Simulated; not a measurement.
**PS2 (doublet): correlated methods under varied settings at a displaced geometry (v2)**

What do other methods and options give for PS2 (doublet) at this geometry, and how long do they take?

The runs use an electronic-structure code, Gaussian basis; the settings change from run to run.

18 further runs of the same task are left out: 5 that didn't finish, 13 set aside as unsound or not needed. Runs told in other sessions of the task aren't counted.

## (1) The geometry

The geometry is a PBE0/def2-TZVP stationary point (not a proven minimum) with its atoms shifted at random (size 0.100 Å).

3 atoms, charge 0, spin multiplicity 2.

Atoms are counted from 1 here; the program's logs count them from 0.

Bond lengths: S1–P2 1.911 Å, P2–S3 1.934 Å. Angles: S1–P2–S3 131.0°.

## (2) CCSD on UHF/def2-SVP

Contents of in.yaml:

```yaml
crystal:
  periodic: [false, false, false]
  atoms:
    - {symbol: S, position_ang: [0.083452, -0.244639, 1.745475]}
    - {symbol: P, position_ang: [-0.081422, 0.531413, 0.006667]}
    - {symbol: S, position_ang: [-0.004801, -0.268689, -1.751915]}
basis:
  gaussian: {orbitals: def2-SVP}
magnetization: {spin_polarized: true, initial_magnetization: 1}
correlation: {method: ccsd, electrons: valence}
scf: {lower_state_search: off}
output: {forces: true}
```

The run is started by

```
> dft run in.yaml --threads 1 --pin off --events-out ev --progress --plain --max-ram 2393MiB
```

The log of the run:

```text
Functional definition: HF
  name "HF"
  cite "Fock, Z. Phys. 61, 126 (1930) doi:10.1007/BF01340294"
  parent pbe
  exchange = exact_x
  correlation = 0
these checks for a lower state are left out or cut short: starts, cluster_reference, orbital_swaps, neighbouring_geometries, increment
475 factors; integrals over basis functions are off by at most 1.1e-3 eV
mean field evaluation 1: about -30895.0414 eV, gradient 1.4e1 eV
mean field evaluation 2: about -30895.0493 eV, gradient 1.4e1 eV
mean field evaluation 4: about -30896.4721 eV, gradient 1.7e0 eV
mean field evaluation 8: about -30896.5196 eV, gradient 1.5e-2 eV
mean field -30896.51966188 eV, -1135.4261551609 hartree, gradient 5.4e-6 eV, S^2 0.784092; 0 other end points of the search recorded, 0 dependent functions left out
15 core orbitals not correlated: weight in the atoms' cores, before any rotation towards them, 1.000 or more for the frozen orbitals, at most 0.000 for the correlated occupied ones
reference -30896.51966188 eV, -1135.4261551609 hartree; 9, 8 occupied and 30, 31 virtual orbitals, 475 factors
second order -9.79385064 eV of doubles, -0.00000000 eV of singles
cycle   1  -10.02113357 eV  change   -2.3e-1 eV  update   1.2e-1
cycle   2  -10.38229631 eV  change   -3.6e-1 eV  update   4.0e-2
cycle   3  -10.49841954 eV  change   -1.2e-1 eV  update   2.5e-2
cycle   4  -10.49336636 eV  change    5.1e-3 eV  update   8.2e-3
cycle   5  -10.49258277 eV  change    7.8e-4 eV  update   3.9e-3
cycle   6  -10.49242581 eV  change    1.6e-4 eV  update   1.7e-3
cycle   7  -10.49279998 eV  change   -3.7e-4 eV  update   9.2e-4
cycle   8  -10.49320922 eV  change   -4.1e-4 eV  update   5.1e-4
cycle   9  -10.49319296 eV  change    1.6e-5 eV  update   2.9e-4
cycle  10  -10.49306409 eV  change    1.3e-4 eV  update   2.2e-4
cycle  11  -10.49316916 eV  change   -1.1e-4 eV  update   1.5e-4
cycle  12  -10.49316473 eV  change    4.4e-6 eV  update   8.3e-5
cycle  13  -10.49321275 eV  change   -4.8e-5 eV  update   3.9e-5
cycle  14  -10.49319106 eV  change    2.2e-5 eV  update   2.2e-5
cycle  15  -10.49317212 eV  change    1.9e-5 eV  update   1.1e-5
cycle  16  -10.49317617 eV  change   -4.0e-6 eV  update   5.1e-6
cycle  17  -10.49317759 eV  change   -1.4e-6 eV  update   2.8e-6
cycle  18  -10.49317754 eV  change    5.0e-8 eV  update   1.3e-6
cycle  19  -10.49317778 eV  change   -2.4e-7 eV  update   6.6e-7
cycle  20  -10.49317741 eV  change    3.6e-7 eV  update   2.9e-7
cycle  21  -10.49317738 eV  change    3.2e-8 eV  update   1.3e-7
cycle  22  -10.49317745 eV  change   -7.1e-8 eV  update   6.4e-8
the calculation of the forces begins
Total energy: -30907.01283933 eV, -1135.8117723198 hartree
Atom 0 at     0.083452    -0.244639     1.745475 Å, force     0.035713    -0.147106     0.499233 eV/Å
Atom 1 at    -0.081422     0.531413     0.006667 Å, force    -0.022255     0.051744    -0.544304 eV/Å
Atom 2 at    -0.004801    -0.268689    -1.751915 Å, force    -0.013458     0.095362     0.045071 eV/Å
Dipole moment:    -0.015649     0.104700     0.016256 e Å
Checks for a lower state left out: starts, cluster_reference, orbital_swaps, neighbouring_geometries, increment
```

Wall time 6 s (1 thread of Arm Neoverse V1, shared host).

From the report: ⟨S²⟩ of the determinant 0.784 (pure doublet: 0.75); correlation -10.4932 eV; T1 0.026; largest double amplitude 0.09.

## (3) MP2 on ROHF/cc-pVDZ

Contents of in.yaml:

```yaml
crystal:
  periodic: [false, false, false]
  atoms:
    - {symbol: S, position_ang: [0.083452, -0.244639, 1.745475]}
    - {symbol: P, position_ang: [-0.081422, 0.531413, 0.006667]}
    - {symbol: S, position_ang: [-0.004801, -0.268689, -1.751915]}
basis:
  gaussian: {orbitals: cc-pVDZ}
magnetization: {spin_polarized: false, initial_magnetization: 1}
correlation: {method: mp2, electrons: outside_noble_gas}
```

The command is unchanged.

The log of the run:

```text
Functional definition: HF
  name "HF"
  cite "Fock, Z. Phys. 61, 126 (1930) doi:10.1007/BF01340294"
  parent pbe
  exchange = exact_x
  correlation = 0
579 factors; integrals over basis functions are off by at most 1.0e-3 eV
mean field evaluation 1: about -30905.0787 eV, gradient 1.8e1 eV
mean field evaluation 2: about -30905.0869 eV, gradient 1.8e1 eV
mean field evaluation 4: about -30906.3262 eV, gradient 1.8e0 eV
mean field evaluation 8: about -30906.3574 eV, gradient 1.9e-1 eV
mean field evaluation 16: about -30906.0930 eV, gradient 2.5e0 eV
mean field -30906.35838327 eV, -1135.7877215030 hartree, gradient 2.0e-6 eV, S^2 0.750000; 2 other end points of the search recorded, 0 dependent functions left out
mean field evaluation 32: about -30906.5566 eV, gradient 1.9e-1 eV
15 core orbitals not correlated: weight in the atoms' cores, before any rotation towards them, 1.000 or more for the frozen orbitals, at most 0.000 for the correlated occupied ones
reference -30906.35838327 eV, -1135.7877215030 hartree; 9, 8 occupied and 30, 31 virtual orbitals, 579 factors
second order -10.14212911 eV of doubles, -0.09858429 eV of singles
Total energy: -30916.59909667 eV, -1136.1640607792 hartree
```

Wall time 2.3 s (1 thread of Arm Neoverse V1, shared host).

## (4) BCCD(T)/cc-pVDZ

in.yaml, as its differences from that of step 3:

```diff
@@ -8,3 +8,4 @@
   gaussian: {orbitals: cc-pVDZ}
-magnetization: {spin_polarized: false, initial_magnetization: 1}
-correlation: {method: mp2, electrons: outside_noble_gas}
+magnetization: {spin_polarized: true, initial_magnetization: 1}
+hamiltonian: {xc: {name: PBE0}}
+correlation: {method: bccd_t, electrons: outside_noble_gas}
```

Launched as before.

The log of the run:

```text
Functional definition: PBE0
  name "PBE0"
  cite "Adamo & Barone, J. Chem. Phys. 110, 6158 (1999) doi:10.1063/1.478522"
  cite "Perdew, Burke & Ernzerhof, Phys. Rev. Lett. 77, 3865 (1996) doi:10.1103/PhysRevLett.77.3865"
  parent pbe
  parameter a = 0.25
  parameter kappa = 0.804
  parameter beta = 0.06672455060314922
  exchange = (1 - a)*pbe_x(kappa = kappa, mu = beta*pi^2/3) + a*exact_x
  correlation = pbe_c(beta = beta)
579 factors; integrals over basis functions are off by at most 1.0e-3 eV
mean field evaluation 1: about -30947.5922 eV, gradient 1.1e1 eV
mean field evaluation 2: about -30947.7348 eV, gradient 1.1e1 eV
mean field evaluation 4: about -30948.4594 eV, gradient 2.4e0 eV
mean field evaluation 8: about -30948.4990 eV, gradient 8.2e-2 eV
mean field evaluation 16: about -30948.4991 eV, gradient 2.2e-4 eV
mean field evaluation 32: about -30948.4991 eV, gradient 3.3e-6 eV
mean field -30948.49909496 eV, -1137.3363640938 hartree, gradient 3.3e-6 eV, S^2 0.756700; 2 other end points of the search recorded, 0 dependent functions left out
15 core orbitals not correlated: weight in the atoms' cores, before any rotation towards them, 1.000 or more for the frozen orbitals, at most 0.000 for the correlated occupied ones
reference -30906.06263167 eV, -1135.7768528321 hartree; 9, 8 occupied and 30, 31 virtual orbitals, 579 factors
second order -10.64927617 eV of doubles, -0.28794692 eV of singles
cycle   1  -10.45584570 eV  change    4.6e-1 eV  update   1.5e-1
cycle   2  -10.85195838 eV  change   -4.0e-1 eV  update   6.8e-2
cycle   3  -10.95126926 eV  change   -9.9e-2 eV  update   1.6e-2
cycle   4  -10.96287904 eV  change   -1.2e-2 eV  update   5.1e-3
cycle   5  -10.96260752 eV  change    2.7e-4 eV  update   1.8e-3
cycle   6  -10.96187571 eV  change    7.3e-4 eV  update   9.4e-4
cycle   7  -10.96135489 eV  change    5.2e-4 eV  update   4.5e-4
cycle   8  -10.96125401 eV  change    1.0e-4 eV  update   1.7e-4
cycle   9  -10.96132761 eV  change   -7.4e-5 eV  update   7.9e-5
cycle  10  -10.96131043 eV  change    1.7e-5 eV  update   4.5e-5
cycle  11  -10.96130064 eV  change    9.8e-6 eV  update   3.0e-5
cycle  12  -10.96131163 eV  change   -1.1e-5 eV  update   2.0e-5
perturbative correction -0.60795181 eV, -0.0223418170 hartree
Total energy: -30917.63189510 eV, -1136.2020154215 hartree
```

It took 6.5 s on 1 thread of Arm Neoverse V1, shared host.

From the report: ⟨S²⟩ of the determinant 0.757 (pure doublet: 0.75); correlation -11.5693 eV; largest double amplitude 0.08.

## (5) CCSD on UHF/def2-SVP

in.yaml, as its differences from that of step 4:

```diff
@@ -7,5 +7,4 @@
 basis:
-  gaussian: {orbitals: cc-pVDZ}
+  gaussian: {orbitals: def2-SVP}
 magnetization: {spin_polarized: true, initial_magnetization: 1}
-hamiltonian: {xc: {name: PBE0}}
-correlation: {method: bccd_t, electrons: outside_noble_gas}
+correlation: {method: ccsd, electrons: valence, diis_vectors: 12}
```

Same command.

The log of the run:

```text
Functional definition: HF
  name "HF"
  cite "Fock, Z. Phys. 61, 126 (1930) doi:10.1007/BF01340294"
  parent pbe
  exchange = exact_x
  correlation = 0
475 factors; integrals over basis functions are off by at most 1.1e-3 eV
mean field evaluation 1: about -30895.0414 eV, gradient 1.4e1 eV
mean field evaluation 2: about -30895.0493 eV, gradient 1.4e1 eV
mean field evaluation 4: about -30896.4721 eV, gradient 1.7e0 eV
mean field evaluation 8: about -30896.5196 eV, gradient 1.5e-2 eV
mean field evaluation 16: about -30896.5050 eV, gradient 4.4e-1 eV
mean field evaluation 32: about -30896.5197 eV, gradient 4.6e-3 eV
mean field evaluation 64: about -30896.4787 eV, gradient 1.0e0 eV
mean field evaluation 96: about -30894.9622 eV, gradient 6.5e-3 eV
mean field evaluation 128: about -30894.1197 eV, gradient 1.3e-1 eV
mean field evaluation 160: about -30893.3348 eV, gradient 7.3e0 eV
mean field evaluation 192: about -30893.4223 eV, gradient 8.3e-3 eV
mean field evaluation 224: about -30895.5550 eV, gradient 5.5e-2 eV
mean field evaluation 256: about -30894.5157 eV, gradient 4.0e-1 eV
mean field evaluation 288: about -30894.2968 eV, gradient 1.4e-3 eV
mean field -30896.51966188 eV, -1135.4261551609 hartree, gradient 5.4e-6 eV, S^2 0.784092; 12 other end points of the search recorded, 0 dependent functions left out
determinant -30896.51966188 eV, -1135.4261551609 hartree, with singles and doubles -30907.01224465 eV, -1135.8117504654 hartree
determinant -30895.55519820 eV, -1135.3907117745 hartree, with singles and doubles -30905.54127415 eV, -1135.7576932968 hartree
determinant -30894.96220385 eV, -1135.3689196340 hartree, with singles and doubles -30905.53221044 eV, -1135.7573602114 hartree
determinant -30894.52569596 eV, -1135.3528782650 hartree, with singles and doubles -30904.22085652 eV, -1135.7091688440 hartree
determinant -30894.29683640 eV, -1135.3444678311 hartree, with singles and doubles -30904.86562849 eV, -1135.7328637766 hartree
determinant -30894.18263568 eV, -1135.3402710323 hartree, with singles and doubles -30904.04067620 eV, -1135.7025473392 hartree
determinant -30894.11813154 eV, -1135.3379005487 hartree, with singles and doubles -30904.05331570 eV, -1135.7030118321 hartree
determinant -30893.42225944 eV, -1135.3123277208 hartree, with singles and doubles -30903.72991421 eV, -1135.6911270466 hartree
15 core orbitals not correlated: weight in the atoms' cores, before any rotation towards them, 1.000 or more for the frozen orbitals, at most 0.000 for the correlated occupied ones
reference -30896.51966188 eV, -1135.4261551609 hartree; 9, 8 occupied and 30, 31 virtual orbitals, 475 factors
second order -9.79385064 eV of doubles, -0.00000000 eV of singles
cycle   1  -10.49261650 eV  change   -3.4e-5 eV  update   1.7e-3
cycle   2  -10.49300332 eV  change   -3.9e-4 eV  update   1.2e-3
cycle   3  -10.49277878 eV  change    2.2e-4 eV  update   6.9e-4
cycle   4  -10.49280889 eV  change   -3.0e-5 eV  update   3.4e-4
cycle   5  -10.49317849 eV  change   -3.7e-4 eV  update   2.3e-4
cycle   6  -10.49339676 eV  change   -2.2e-4 eV  update   1.6e-4
cycle   7  -10.49319368 eV  change    2.0e-4 eV  update   9.1e-5
cycle   8  -10.49315108 eV  change    4.3e-5 eV  update   3.6e-5
cycle   9  -10.49317073 eV  change   -2.0e-5 eV  update   2.0e-5
cycle  10  -10.49317912 eV  change   -8.4e-6 eV  update   9.1e-6
WARN: the results are in doubt because among natural orbitals full CI differs from the method by -0.101 eV
Total energy: -30907.01284100 eV, -1135.8117723810 hartree
In doubt: among natural orbitals full CI differs from the method by -0.101 eV
```

Run time: 9.5 s. Hardware: 1 thread of Arm Neoverse V1, shared host.

From the report: ⟨S²⟩ of the determinant 0.784 (pure doublet: 0.75); correlation -10.4932 eV; T1 0.026; largest double amplitude 0.09. Mind the lines of doubt at the end of the log.

## (6) CASSCF(1,3)/cc-pVDZ

Contents of in.yaml:

```yaml
crystal:
  periodic: [false, false, false]
  atoms:
    - {symbol: S, position_ang: [0.083452, -0.244639, 1.745475]}
    - {symbol: P, position_ang: [-0.081422, 0.531413, 0.006667]}
    - {symbol: S, position_ang: [-0.004801, -0.268689, -1.751915]}
basis:
  gaussian: {orbitals: cc-pVDZ}
magnetization: {spin_polarized: false, initial_magnetization: 1}
correlation: {active_space: {window: {electrons: 1, orbitals: 3}, states: [{multiplicity: 2, weights: [1, 1, 0.5]}], root: 0}}
scf: {lower_state_search: off}
output: {forces: true}
```

The command is unchanged.

The log of the run:

```text
Functional definition: HF
  name "HF"
  cite "Fock, Z. Phys. 61, 126 (1930) doi:10.1007/BF01340294"
  parent pbe
  exchange = exact_x
  correlation = 0
these checks for a lower state are left out or cut short: stability, starts, cluster_reference, orbital_swaps, neighbouring_geometries, increment
1029 factors; integrals over basis functions are off by at most 1.1e-7 eV
mean field evaluation 1: about -30905.0792 eV, gradient 1.8e1 eV
mean field evaluation 2: about -30905.0869 eV, gradient 1.8e1 eV
mean field evaluation 4: about -30906.3265 eV, gradient 1.8e0 eV
mean field evaluation 8: about -30906.3575 eV, gradient 1.9e-1 eV
mean field -30906.35854548 eV, -1135.7877274642 hartree, gradient 9.2e-6 eV, S^2 0.750000; 0 other end points of the search recorded, 0 dependent functions left out
reference -30906.35854548 eV, -1135.7877274642 hartree; 24, 23 occupied and 30, 31 virtual orbitals, 1029 factors
state -30906.25247903 eV, -1135.7838295938 hartree
state -30904.04192564 eV, -1135.7025932553 hartree
state -30900.06244743 eV, -1135.5563501285 hartree
the calculation of the forces begins
Total energy: -30906.25247903 eV, -1135.7838295938 hartree
Atom 0 at     0.083452    -0.244639     1.745475 Å, force    -0.020107     0.117898    -0.076229 eV/Å
Atom 1 at    -0.081422     0.531413     0.006667 Å, force     0.058810    -0.472003    -0.519792 eV/Å
Atom 2 at    -0.004801    -0.268689    -1.751915 Å, force    -0.038703     0.354105     0.596021 eV/Å
Dipole moment:    -0.029887     0.198937     0.025089 e Å
Checks for a lower state left out: stability, starts, cluster_reference, orbital_swaps, neighbouring_geometries, increment
```

Wall time 3 s (1 thread of Arm Neoverse V1, shared host).

From the report: 3 determinants; active occupations (of the averaged states) 0.40, 0.40, 0.20.

## (7) MP2 on UHF/6-31G*

Contents of in.yaml:

```yaml
crystal:
  periodic: [false, false, false]
  atoms:
    - {symbol: S, position_ang: [0.083452, -0.244639, 1.745475]}
    - {symbol: P, position_ang: [-0.081422, 0.531413, 0.006667]}
    - {symbol: S, position_ang: [-0.004801, -0.268689, -1.751915]}
basis:
  gaussian: {orbitals: "6-31G*"}
magnetization: {spin_polarized: true, initial_magnetization: 1}
correlation: {method: mp2, electrons: outside_noble_gas}
```

Launched as before.

The log of the run:

```text
Functional definition: HF
  name "HF"
  cite "Fock, Z. Phys. 61, 126 (1930) doi:10.1007/BF01340294"
  parent pbe
  exchange = exact_x
  correlation = 0
501 factors; integrals over basis functions are off by at most 7.1e-4 eV
mean field evaluation 1: about -30903.2437 eV, gradient 1.4e1 eV
mean field evaluation 2: about -30903.3076 eV, gradient 1.4e1 eV
mean field evaluation 4: about -30904.7250 eV, gradient 1.8e0 eV
mean field evaluation 8: about -30904.7755 eV, gradient 2.1e-1 eV
mean field evaluation 16: about -30904.7776 eV, gradient 1.2e-3 eV
mean field evaluation 32: about -30904.6712 eV, gradient 1.0e0 eV
mean field evaluation 64: about -30903.9314 eV, gradient 6.4e-4 eV
mean field -30904.77757692 eV, -1135.7296279412 hartree, gradient 8.0e-6 eV, S^2 0.785662; 9 other end points of the search recorded, 0 dependent functions left out
15 core orbitals not correlated: weight in the atoms' cores, before any rotation towards them, 1.000 or more for the frozen orbitals, at most 0.000 for the correlated occupied ones
reference -30904.77757692 eV, -1135.7296279412 hartree; 9, 8 occupied and 33, 34 virtual orbitals, 501 factors
second order -9.44845910 eV of doubles, -0.00000000 eV of singles
Total energy: -30914.22603602 eV, -1136.0768524086 hartree
```

Wall time 2.6 s (1 thread of Arm Neoverse V1, shared host).

From the report: ⟨S²⟩ of the determinant 0.786 (pure doublet: 0.75).

## (8) NEVPT2(1,2)/cc-pVDZ

Contents of in.yaml:

```yaml
crystal:
  periodic: [false, false, false]
  atoms:
    - {symbol: S, position_ang: [0.083452, -0.244639, 1.745475]}
    - {symbol: P, position_ang: [-0.081422, 0.531413, 0.006667]}
    - {symbol: S, position_ang: [-0.004801, -0.268689, -1.751915]}
basis:
  gaussian: {orbitals: cc-pVDZ}
magnetization: {spin_polarized: false, initial_magnetization: 1}
correlation: {method: sc_nevpt2, electrons: outside_noble_gas, active_space: {window: {electrons: 1, orbitals: 2}}}
accuracy: high
```

Same command.

The log of the run:

```text
Functional definition: HF
  name "HF"
  cite "Fock, Z. Phys. 61, 126 (1930) doi:10.1007/BF01340294"
  parent pbe
  exchange = exact_x
  correlation = 0
1120 factors; integrals over basis functions are off by at most 3.6e-9 eV
mean field evaluation 1: about -30905.0765 eV, gradient 1.8e1 eV
mean field evaluation 2: about -30905.0867 eV, gradient 1.8e1 eV
mean field evaluation 4: about -30906.3261 eV, gradient 1.8e0 eV
mean field evaluation 8: about -30906.3575 eV, gradient 2.1e-1 eV
mean field evaluation 16: about -30906.3585 eV, gradient 3.7e-7 eV
mean field -30906.35854555 eV, -1135.7877274669 hartree, gradient 2.6e-8 eV, S^2 0.750000; 2 other end points of the search recorded, 0 dependent functions left out
reference -30906.35854555 eV, -1135.7877274669 hartree; 24, 23 occupied and 30, 31 virtual orbitals, 1120 factors
state -30906.35854555 eV, -1135.7877274669 hartree
state -30906.35854555 eV, -1135.7877274669 hartree; corrected -30916.51530537 eV, -1136.1609815056 hartree
WARN: 1 active orbitals are nearly empty or full. The corrections depend on them more than the energy does, and are more stable in an active space without them
Total energy: -30916.51530537 eV, -1136.1609815056 hartree
```

Run time: 4.3 s. Hardware: 1 thread of Arm Neoverse V1, shared host.

From the report: 1 determinant; active occupations 1.00, 0.00. 

[end of part 1 of 2]
